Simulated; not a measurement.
# SiO2 (triplet): PBE, BLYP, r2SCAN, B97M-V, PBE0, B3LYP over vertical spin and charge gaps, def2-QZVPP

Aim: run SiO2 (triplet) with these functionals over vertical spin and charge gaps, and hold them against the top wave-function level at the same points.

The runs use an electronic-structure code, Gaussian basis; def2-QZVPP, all electrons in the functionals.

To be run: PBE, BLYP, r2SCAN, B97M-V, PBE0, B3LYP, at charge 0, triplet; charge 0, singlet; charge 0, quintet; charge 1, doublet; charge 1, quartet.

2 further runs of the same task are left out: 2 set aside as unsound or not needed. Runs told in other sessions of the task aren't counted.

### Step 1. What is computed

The geometry is a PBE0/def2-TZVP stationary point (not a proven minimum).

3 atoms, charge 0, spin multiplicity 3.

Atoms are counted from 1 here; the program's logs count them from 0.

Bond lengths: O1–O2 1.343 Å, O2–Si3 1.710 Å. Angles: O1–O2–Si3 113.5°.

No dispersion term is added; B97M-V holds VV10 nonlocal correlation. B3LYP takes the VWN-RPA correlation.

The geometry shown and the zero of energy belong to the point charge 0, triplet. The yardstick, UCCSD(T), and other wave-function levels (R restricted, U unrestricted, valence and pair active spaces) come from earlier runs.

### Step 2. PBE, charge 0, triplet

in.yaml reads:

```yaml
crystal:
  periodic: [false, false, false]
  atoms:
    - {symbol: O, position_ang: [0.000000, -0.345870, 1.455845]}
    - {symbol: O, position_ang: [0.000000, 0.564635, 0.468388]}
    - {symbol: Si, position_ang: [0.000000, -0.124623, -1.096174]}
basis:
  gaussian: {orbitals: "def2-QZVPP.json"}
magnetization: {spin_polarized: true, initial_magnetization: 2}
hamiltonian: {xc: {name: PBE}}
output: {orbitals: {seedname: orbitals}}
```

Launch:

```bash
> dft run in.yaml --threads 1 --pin off --events-out ev --progress --plain --max-ram 2393MiB
```

What it wrote, cut to the lines that bear on the results:

```text
Functional definition: PBE
  name "PBE"
  cite "Perdew, Burke & Ernzerhof, Phys. Rev. Lett. 77, 3865 (1996) doi:10.1103/PhysRevLett.77.3865"
  parent pbe
[...]
709 factors; their error is unknown
[...]
mean field -11960.90422459 eV, -439.5551228618 hartree, gradient 1.1e-6 eV, S^2 2.008292; 12 other end points of the search recorded, 0 dependent functions left out
reference -11960.90426147 eV, -439.5551242168 hartree; 16, 14 occupied and 168, 170 virtual orbitals, 709 factors
Total energy: -11960.90426147 eV, -439.5551242168 hartree
```

Wall time 28 s (1 thread of Arm Neoverse V1, shared host); peak memory 0.38 GiB.

From the report: ⟨S²⟩ of the determinant 2.008 (pure triplet: 2.00).

### Step 3. PBE, charge 0, singlet

Edit in.yaml of step 2 so:

```diff
@@ -8,3 +8,3 @@
   gaussian: {orbitals: "def2-QZVPP.json"}
-magnetization: {spin_polarized: true, initial_magnetization: 2}
+magnetization: {spin_polarized: true, initial_magnetization: 0}
 hamiltonian: {xc: {name: PBE}}
```

Same command.

What it wrote, cut to the lines that bear on the results:

```text
Functional definition: PBE
  name "PBE"
  cite "Perdew, Burke & Ernzerhof, Phys. Rev. Lett. 77, 3865 (1996) doi:10.1103/PhysRevLett.77.3865"
  parent pbe
[...]
709 factors; their error is unknown
[...]
mean field -11961.51509731 eV, -439.5775720198 hartree, gradient 1.0e-5 eV, S^2 0.159543; 12 other end points of the search recorded, 0 dependent functions left out
reference -11961.51513210 eV, -439.5775732985 hartree; 15, 15 occupied and 169, 169 virtual orbitals, 709 factors
Total energy: -11961.51513210 eV, -439.5775732985 hartree
```

Wall time 46 s (1 thread of Arm Neoverse V1, shared host); peak memory 0.43 GiB.

From the report: ⟨S²⟩ of the determinant 0.160 (pure singlet: 0.00).

From charge 0, triplet: -14.1 kcal/mol.

### Step 4. PBE, charge 0, quintet

Edit in.yaml of step 3 so:

```diff
@@ -8,3 +8,3 @@
   gaussian: {orbitals: "def2-QZVPP.json"}
-magnetization: {spin_polarized: true, initial_magnetization: 0}
+magnetization: {spin_polarized: true, initial_magnetization: 4}
 hamiltonian: {xc: {name: PBE}}
```

Launched as before.

What it wrote, cut to the lines that bear on the results:

```text
Functional definition: PBE
  name "PBE"
  cite "Perdew, Burke & Ernzerhof, Phys. Rev. Lett. 77, 3865 (1996) doi:10.1103/PhysRevLett.77.3865"
  parent pbe
[...]
709 factors; their error is unknown
[...]
mean field -11958.29815969 eV, -439.4593517429 hartree, gradient 5.7e-5 eV, S^2 6.005420; 6 other end points of the search recorded, 0 dependent functions left out
reference -11958.29819690 eV, -439.4593531106 hartree; 17, 13 occupied and 167, 171 virtual orbitals, 709 factors
Total energy: -11958.29819690 eV, -439.4593531106 hartree
```

Run time: 17 s. Hardware: 1 thread of Arm Neoverse V1, shared host; peak memory 0.34 GiB.

From the report: ⟨S²⟩ of the determinant 6.005 (pure quintet: 6.00).

From charge 0, triplet: +60.1 kcal/mol.

### Step 5. PBE, charge 1, doublet

Edit in.yaml of step 4 so:

```diff
@@ -8,3 +8,4 @@
   gaussian: {orbitals: "def2-QZVPP.json"}
-magnetization: {spin_polarized: true, initial_magnetization: 4}
+total_charge: 1
+magnetization: {spin_polarized: true, initial_magnetization: 1}
 hamiltonian: {xc: {name: PBE}}
```

The command is unchanged.

What it wrote, cut to the lines that bear on the results:

```text
Functional definition: PBE
  name "PBE"
  cite "Perdew, Burke & Ernzerhof, Phys. Rev. Lett. 77, 3865 (1996) doi:10.1103/PhysRevLett.77.3865"
  parent pbe
[...]
709 factors; their error is unknown
[...]
mean field -11952.89610712 eV, -439.2608299728 hartree, gradient 6.6e-6 eV, S^2 0.756667; 8 other end points of the search recorded, 0 dependent functions left out
reference -11952.89613946 eV, -439.2608311613 hartree; 15, 14 occupied and 169, 170 virtual orbitals, 709 factors
Total energy: -11952.89613946 eV, -439.2608311613 hartree
```

Wall time 31 s (1 thread of Arm Neoverse V1, shared host); peak memory 0.4 GiB.

From the report: ⟨S²⟩ of the determinant 0.757 (pure doublet: 0.75).

From charge 0, triplet: +184.7 kcal/mol.

### Step 6. PBE, charge 1, quartet

Edit in.yaml of step 5 so:

```diff
@@ -9,3 +9,3 @@
 total_charge: 1
-magnetization: {spin_polarized: true, initial_magnetization: 1}
+magnetization: {spin_polarized: true, initial_magnetization: 3}
 hamiltonian: {xc: {name: PBE}}
```

Launched as before.

What it wrote, cut to the lines that bear on the results:

```text
Functional definition: PBE
  name "PBE"
  cite "Perdew, Burke & Ernzerhof, Phys. Rev. Lett. 77, 3865 (1996) doi:10.1103/PhysRevLett.77.3865"
  parent pbe
[...]
709 factors; their error is unknown
[...]
mean field -11950.96372407 eV, -439.1898162054 hartree, gradient 5.0e-6 eV, S^2 3.758044; 10 other end points of the search recorded, 0 dependent functions left out
reference -11950.96376249 eV, -439.1898176172 hartree; 16, 13 occupied and 168, 171 virtual orbitals, 709 factors
Total energy: -11950.96376249 eV, -439.1898176172 hartree
```

It took 20 s on 1 thread of Arm Neoverse V1, shared host; peak memory 0.36 GiB.

From the report: ⟨S²⟩ of the determinant 3.758 (pure quartet: 3.75).

From charge 0, triplet: +229.2 kcal/mol.

### Step 7. BLYP, charge 0, triplet

Edit in.yaml of step 6 so:

```diff
@@ -8,5 +8,3 @@
   gaussian: {orbitals: "def2-QZVPP.json"}
-total_charge: 1
-magnetization: {spin_polarized: true, initial_magnetization: 3}
-hamiltonian: {xc: {name: PBE}}
-output: {orbitals: {seedname: orbitals}}
+magnetization: {spin_polarized: true, initial_magnetization: 2}
+hamiltonian: {xc: {name: BLYP}}
```

Same command.

What it wrote, cut to the lines that bear on the results:

```text
Functional definition: BLYP
  name "BLYP"
  cite "Becke, Phys. Rev. A 38, 3098 (1988) doi:10.1103/PhysRevA.38.3098"
  cite "Lee, Yang & Parr, Phys. Rev. B 37, 785 (1988) doi:10.1103/PhysRevB.37.785"
[...]
709 factors; their error is unknown
[...]
mean field -11968.92669089 eV, -439.8499430601 hartree, gradient 1.5e-6 eV, S^2 2.006792; 12 other end points of the search recorded, 0 dependent functions left out
reference -11968.92695776 eV, -439.8499528674 hartree; 16, 14 occupied and 168, 170 virtual orbitals, 709 factors
Total energy: -11968.92695776 eV, -439.8499528674 hartree
```

Run time: 27 s. Hardware: 1 thread of Arm Neoverse V1, shared host; peak memory 0.38 GiB.

From the report: ⟨S²⟩ of the determinant 2.007 (pure triplet: 2.00).

### Step 8. BLYP, charge 0, singlet

Edit in.yaml of step 7 so:

```diff
@@ -8,3 +8,3 @@
   gaussian: {orbitals: "def2-QZVPP.json"}
-magnetization: {spin_polarized: true, initial_magnetization: 2}
+magnetization: {spin_polarized: true, initial_magnetization: 0}
 hamiltonian: {xc: {name: BLYP}}
```

Same command.

What it wrote, cut to the lines that bear on the results:

```text
Functional definition: BLYP
  name "BLYP"
  cite "Becke, Phys. Rev. A 38, 3098 (1988) doi:10.1103/PhysRevA.38.3098"
  cite "Lee, Yang & Parr, Phys. Rev. B 37, 785 (1988) doi:10.1103/PhysRevB.37.785"
[...]
709 factors; their error is unknown
[...]
mean field -11969.59350635 eV, -439.8744480765 hartree, gradient 2.0e-6 eV, S^2 0.066084; 12 other end points of the search recorded, 0 dependent functions left out
reference -11969.59377162 eV, -439.8744578250 hartree; 15, 15 occupied and 169, 169 virtual orbitals, 709 factors
Total energy: -11969.59377162 eV, -439.8744578250 hartree
```

Run time: 45 s. Hardware: 1 thread of Arm Neoverse V1, shared host; peak memory 0.43 GiB.

From the report: ⟨S²⟩ of the determinant 0.066 (pure singlet: 0.00).

From charge 0, triplet: -15.4 kcal/mol.

### Step 9. BLYP, charge 0, quintet

Edit in.yaml of step 8 so:

```diff
@@ -8,3 +8,3 @@
   gaussian: {orbitals: "def2-QZVPP.json"}
-magnetization: {spin_polarized: true, initial_magnetization: 0}
+magnetization: {spin_polarized: true, initial_magnetization: 4}
 hamiltonian: {xc: {name: BLYP}}
```

Launched as before.

What it wrote, cut to the lines that bear on the results:

```text
Functional definition: BLYP
  name "BLYP"
  cite "Becke, Phys. Rev. A 38, 3098 (1988) doi:10.1103/PhysRevA.38.3098"
  cite "Lee, Yang & Parr, Phys. Rev. B 37, 785 (1988) doi:10.1103/PhysRevB.37.785"
[...]
709 factors; their error is unknown
[...]
mean field -11966.11706437 eV, -439.7466911901 hartree, gradient 5.5e-6 eV, S^2 6.006163; 4 other end points of the search recorded, 0 dependent functions left out
reference -11966.11732306 eV, -439.7467006969 hartree; 17, 13 occupied and 167, 171 virtual orbitals, 709 factors
Total energy: -11966.11732306 eV, -439.7467006969 hartree
```

It took 16 s on 1 thread of Arm Neoverse V1, shared host; peak memory 0.31 GiB.

From the report: ⟨S²⟩ of the determinant 6.006 (pure quintet: 6.00).

From charge 0, triplet: +64.8 kcal/mol.

### Step 10. BLYP, charge 1, doublet

Edit in.yaml of step 9 so:

```diff
@@ -8,3 +8,4 @@
   gaussian: {orbitals: "def2-QZVPP.json"}
-magnetization: {spin_polarized: true, initial_magnetization: 4}
+total_charge: 1
+magnetization: {spin_polarized: true, initial_magnetization: 1}
 hamiltonian: {xc: {name: BLYP}}
```

Launched as before.

What it wrote, cut to the lines that bear on the results:

```text
Functional definition: BLYP
  name "BLYP"
  cite "Becke, Phys. Rev. A 38, 3098 (1988) doi:10.1103/PhysRevA.38.3098"
  cite "Lee, Yang & Parr, Phys. Rev. B 37, 785 (1988) doi:10.1103/PhysRevB.37.785"
[...]
709 factors; their error is unknown
[...]
mean field -11961.10613039 eV, -439.5625427629 hartree, gradient 1.5e-6 eV, S^2 0.755888; 6 other end points of the search recorded, 0 dependent functions left out
reference -11961.10639117 eV, -439.5625523465 hartree; 15, 14 occupied and 169, 170 virtual orbitals, 709 factors
Total energy: -11961.10639117 eV, -439.5625523465 hartree
```

It took 31 s on 1 thread of Arm Neoverse V1, shared host; peak memory 0.4 GiB.

From the report: ⟨S²⟩ of the determinant 0.756 (pure doublet: 0.75).

From charge 0, triplet: +180.3 kcal/mol.

### Step 11. BLYP, charge 1, quartet

Edit in.yaml of step 10 so:

```diff
@@ -9,3 +9,3 @@
 total_charge: 1
-magnetization: {spin_polarized: true, initial_magnetization: 1}
+magnetization: {spin_polarized: true, initial_magnetization: 3}
 hamiltonian: {xc: {name: BLYP}}
```

The command is unchanged.

What it wrote, cut to the lines that bear on the results:

```text
Functional definition: BLYP
  name "BLYP"
  cite "Becke, Phys. Rev. A 38, 3098 (1988) doi:10.1103/PhysRevA.38.3098"
  cite "Lee, Yang & Parr, Phys. Rev. B 37, 785 (1988) doi:10.1103/PhysRevB.37.785"
[...]
709 factors; their error is unknown
[...]
mean field -11959.06265912 eV, -439.4874465788 hartree, gradient 7.5e-6 eV, S^2 3.757934; 9 other end points of the search recorded, 0 dependent functions left out
reference -11959.06292105 eV, -439.4874562046 hartree; 16, 13 occupied and 168, 171 virtual orbitals, 709 factors
Total energy: -11959.06292105 eV, -439.4874562046 hartree
```

Wall time 21 s (1 thread of Arm Neoverse V1, shared host); peak memory 0.35 GiB.

From the report: ⟨S²⟩ of the determinant 3.758 (pure quartet: 3.75).

From charge 0, triplet: +227.5 kcal/mol.

### Step 12. r2SCAN, charge 0, triplet

Edit in.yaml of step 11 so:

```diff
@@ -8,4 +8,3 @@
   gaussian: {orbitals: "def2-QZVPP.json"}
-total_charge: 1
-magnetization: {spin_polarized: true, initial_magnetization: 3}
-hamiltonian: {xc: {name: BLYP}}
+magnetization: {spin_polarized: true, initial_magnetization: 2}
+hamiltonian: {xc: {name: r2SCAN}}
```

Same command.

What it wrote, cut to the lines that bear on the results:

```text
Functional definition: r2SCAN
  name "r2SCAN"
  cite "Furness, Kaplan, Ning, Perdew & Sun, J. Phys. Chem. Lett. 11, 8208 (2020) doi:10.1021/acs.jpclett.0c02405"
  cite "Furness, Kaplan, Ning, Perdew & Sun, J. Phys. Chem. Lett. 11, 9248 (2020) doi:10.1021/acs.jpclett.0c03077"
  parent r2scan
[...]
709 factors; their error is unknown
[...]
mean field -11966.03646576 eV, -439.7437292458 hartree, gradient 6.2e-6 eV, S^2 2.017854; 12 other end points of the search recorded, 0 dependent functions left out
reference -11966.03648011 eV, -439.7437297732 hartree; 16, 14 occupied and 168, 170 virtual orbitals, 709 factors
Total energy: -11966.03648011 eV, -439.7437297732 hartree
```

It took 60 s on 1 thread of Arm Neoverse V1, shared host; peak memory 0.43 GiB.

From the report: ⟨S²⟩ of the determinant 2.018 (pure triplet: 2.00).

### Step 13. r2SCAN, charge 0, singlet

Edit in.yaml of step 12 so:

```diff
@@ -8,3 +8,3 @@
   gaussian: {orbitals: "def2-QZVPP.json"}
-magnetization: {spin_polarized: true, initial_magnetization: 2}
+magnetization: {spin_polarized: true, initial_magnetization: 0}
 hamiltonian: {xc: {name: r2SCAN}}
```

The command is unchanged.

What it wrote, cut to the lines that bear on the results:

```text
Functional definition: r2SCAN
  name "r2SCAN"
  cite "Furness, Kaplan, Ning, Perdew & Sun, J. Phys. Chem. Lett. 11, 8208 (2020) doi:10.1021/acs.jpclett.0c02405"
  cite "Furness, Kaplan, Ning, Perdew & Sun, J. Phys. Chem. Lett. 11, 9248 (2020) doi:10.1021/acs.jpclett.0c03077"
  parent r2scan
[...]
709 factors; their error is unknown
[...]
mean field -11966.36926271 eV, -439.7559593081 hartree, gradient 7.2e-6 eV, S^2 0.360354; 14 other end points of the search recorded, 0 dependent functions left out
reference -11966.36927691 eV, -439.7559598301 hartree; 15, 15 occupied and 169, 169 virtual orbitals, 709 factors
Total energy: -11966.36927691 eV, -439.7559598301 hartree
```

It took 1.8 min on 1 thread of Arm Neoverse V1, shared host; peak memory 0.47 GiB.

From the report: ⟨S²⟩ of the determinant 0.360 (pure singlet: 0.00).

From charge 0, triplet: -7.7 kcal/mol.

### Step 14. r2SCAN, charge 0, quintet

Edit in.yaml of step 13 so:

```diff
@@ -8,3 +8,3 @@
   gaussian: {orbitals: "def2-QZVPP.json"}
-magnetization: {spin_polarized: true, initial_magnetization: 0}
+magnetization: {spin_polarized: true, initial_magnetization: 4}
 hamiltonian: {xc: {name: r2SCAN}}
```

Launched as before.

What it wrote, cut to the lines that bear on the results:

```text
Functional definition: r2SCAN
  name "r2SCAN"
  cite "Furness, Kaplan, Ning, Perdew & Sun, J. Phys. Chem. Lett. 11, 8208 (2020) doi:10.1021/acs.jpclett.0c02405"
  cite "Furness, Kaplan, Ning, Perdew & Sun, J. Phys. Chem. Lett. 11, 9248 (2020) doi:10.1021/acs.jpclett.0c03077"
  parent r2scan
[...]
709 factors; their error is unknown
[...]
mean field -11963.48801567 eV, -439.6500754326 hartree, gradient 4.5e-5 eV, S^2 6.011494; 5 other end points of the search recorded, 0 dependent functions left out
reference -11963.48803103 eV, -439.6500759968 hartree; 17, 13 occupied and 167, 171 virtual orbitals, 709 factors
Total energy: -11963.48803103 eV, -439.6500759968 hartree
```

Run time: 30 s. Hardware: 1 thread of Arm Neoverse V1, shared host; peak memory 0.36 GiB.

From the report: ⟨S²⟩ of the determinant 6.011 (pure quintet: 6.00).

From charge 0, triplet: +58.8 kcal/mol.

### Step 15. r2SCAN, charge 1, doublet

Edit in.yaml of step 14 so:

```diff
@@ -8,3 +8,4 @@
   gaussian: {orbitals: "def2-QZVPP.json"}
-magnetization: {spin_polarized: true, initial_magnetization: 4}
+total_charge: 1
+magnetization: {spin_polarized: true, initial_magnetization: 1}
 hamiltonian: {xc: {name: r2SCAN}}
```

The command is unchanged.

What it wrote, cut to the lines that bear on the results:

```text
Functional definition: r2SCAN
  name "r2SCAN"
  cite "Furness, Kaplan, Ning, Perdew & Sun, J. Phys. Chem. Lett. 11, 8208 (2020) doi:10.1021/acs.jpclett.0c02405"
  cite "Furness, Kaplan, Ning, Perdew & Sun, J. Phys. Chem. Lett. 11, 9248 (2020) doi:10.1021/acs.jpclett.0c03077"
  parent r2scan
[...]
709 factors; their error is unknown
[...]
mean field -11957.90228531 eV, -439.4448036278 hartree, gradient 6.7e-6 eV, S^2 0.758561; 7 other end points of the search recorded, 0 dependent functions left out
reference -11957.90229646 eV, -439.4448040376 hartree; 15, 14 occupied and 169, 170 virtual orbitals, 709 factors
Total energy: -11957.90229646 eV, -439.4448040376 hartree
```

Wall time 59 s (1 thread of Arm Neoverse V1, shared host); peak memory 0.39 GiB.

From the report: ⟨S²⟩ of the determinant 0.759 (pure doublet: 0.75).

From charge 0, triplet: +187.6 kcal/mol.

### Step 16. r2SCAN, charge 1, quartet

Edit in.yaml of step 15 so:

```diff
@@ -9,3 +9,3 @@
 total_charge: 1
-magnetization: {spin_polarized: true, initial_magnetization: 1}
+magnetization: {spin_polarized: true, initial_magnetization: 3}
 hamiltonian: {xc: {name: r2SCAN}}
```

Launched as before.

What it wrote, cut to the lines that bear on the results:

```text
Functional definition: r2SCAN
  name "r2SCAN"
  cite "Furness, Kaplan, Ning, Perdew & Sun, J. Phys. Chem. Lett. 11, 8208 (2020) doi:10.1021/acs.jpclett.0c02405"
  cite "Furness, Kaplan, Ning, Perdew & Sun, J. Phys. Chem. Lett. 11, 9248 (2020) doi:10.1021/acs.jpclett.0c03077"
  parent r2scan
[...]
709 factors; their error is unknown
[...]
mean field -11956.00493751 eV, -439.3750773823 hartree, gradient 4.3e-5 eV, S^2 3.769125; 5 other end points of the search recorded, 0 dependent functions left out
reference -11956.00495187 eV, -439.3750779100 hartree; 16, 13 occupied and 168, 171 virtual orbitals, 709 factors
Total energy: -11956.00495187 eV, -439.3750779100 hartree
```

Wall time 28 s (1 thread of Arm Neoverse V1, shared host); peak memory 0.36 GiB.

From the report: ⟨S²⟩ of the determinant 3.769 (pure quartet: 3.75).

From charge 0, triplet: +231.3 kcal/mol.

### Step 17. B97M-V, charge 0, triplet

Edit in.yaml of step 16 so:

```diff
@@ -8,4 +8,3 @@
   gaussian: {orbitals: "def2-QZVPP.json"}
-total_charge: 1
-magnetization: {spin_polarized: true, initial_magnetization: 3}
-hamiltonian: {xc: {name: r2SCAN}}
+magnetization: {spin_polarized: true, initial_magnetization: 2}
+hamiltonian: {xc: {name: B97M-V}}
```

Same command.

What it wrote, cut to the lines that bear on the results:

```text
Functional definition: B97M-V
  name "B97M-V"
  cite "Mardirossian & Head-Gordon, J. Chem. Phys. 142, 074111 (2015) doi:10.1063/1.4907719"
  cite "Becke, J. Chem. Phys. 107, 8554 (1997) doi:10.1063/1.475007"
  cite "Vydrov & Van Voorhis, J. Chem. Phys. 133, 244103 (2010) doi:10.1063/1.3521275"
  # Of w^i u^j: cxij and so on, Table III.
[...]
  gx(w, u) = cx00 + cx01*u + cx02*u^2 + (cx10 + cx11*u)*w
[...]
  gos(w, u) = cos00 + cos01*u + cos03*u^3 + cos10*w + cos32*w^3*u^2
[...]
      + integral(e_c_pw_mod_opposite_spin*gos(b97_w_opposite, b97_u_opposite)) + vv10(b, c)
709 factors; their error is unknown
[...]
mean field -11965.28499422 eV, -439.7161131762 hartree, gradient 9.2e-6 eV, S^2 2.010600; 12 other end points of the search recorded, 0 dependent functions left out
reference -11965.28504667 eV, -439.7161151035 hartree; 16, 14 occupied and 168, 170 virtual orbitals, 709 factors
Total energy: -11965.28504667 eV, -439.7161151035 hartree
```

It took 94 s on 1 thread of Arm Neoverse V1, shared host; peak memory 0.49 GiB.

From the report: ⟨S²⟩ of the determinant 2.011 (pure triplet: 2.00).

### Step 18. B97M-V, charge 0, singlet

Edit in.yaml of step 17 so:

```diff
@@ -8,3 +8,3 @@
   gaussian: {orbitals: "def2-QZVPP.json"}
-magnetization: {spin_polarized: true, initial_magnetization: 2}
+magnetization: {spin_polarized: true, initial_magnetization: 0}
 hamiltonian: {xc: {name: B97M-V}}
```

Launched as before.

What it wrote, cut to the lines that bear on the results:

```text
Functional definition: B97M-V
  name "B97M-V"
  cite "Mardirossian & Head-Gordon, J. Chem. Phys. 142, 074111 (2015) doi:10.1063/1.4907719"
  cite "Becke, J. Chem. Phys. 107, 8554 (1997) doi:10.1063/1.475007"
  cite "Vydrov & Van Voorhis, J. Chem. Phys. 133, 244103 (2010) doi:10.1063/1.3521275"
  # Of w^i u^j: cxij and so on, Table III.
[...]
  gx(w, u) = cx00 + cx01*u + cx02*u^2 + (cx10 + cx11*u)*w
[...]
  gos(w, u) = cos00 + cos01*u + cos03*u^3 + cos10*w + cos32*w^3*u^2
[...]
      + integral(e_c_pw_mod_opposite_spin*gos(b97_w_opposite, b97_u_opposite)) + vv10(b, c)
709 factors; their error is unknown
[...]
mean field -11965.69685538 eV, -439.7312487946 hartree, gradient 4.5e-6 eV, S^2 0.241579; 14 other end points of the search recorded, 0 dependent functions left out
reference -11965.69690593 eV, -439.7312506523 hartree; 15, 15 occupied and 169, 169 virtual orbitals, 709 factors
Total energy: -11965.69690593 eV, -439.7312506523 hartree
```

Run time: 2.2 min. Hardware: 1 thread of Arm Neoverse V1, shared host; peak memory 0.53 GiB.

From the report: ⟨S²⟩ of the determinant 0.242 (pure singlet: 0.00).

From charge 0, triplet: -9.5 kcal/mol.

[end of part 1 of 2]
